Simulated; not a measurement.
Problem. K₂S (anti-fluorite, Fm-3m) is relaxed with PBEsol (plane waves, PAW). What lattice parameters of the conventional cell result?

Solution. a = 7.336 Å.

Problem. Is it a metal or does it have a gap at this level?

Solution. A gap of 2.35 eV, indirect.

Measured, for comparison: a (Å) 7.391 [temperature not stated; as given in Syrotyuk, Shved, Condensed Matter Physics (2015), arXiv:1510.06546] against 7.336. The calculation is for a static lattice.

Symmetry was held in the PBEsol relaxation.

Potentials: the later of the program's two PAW sets.
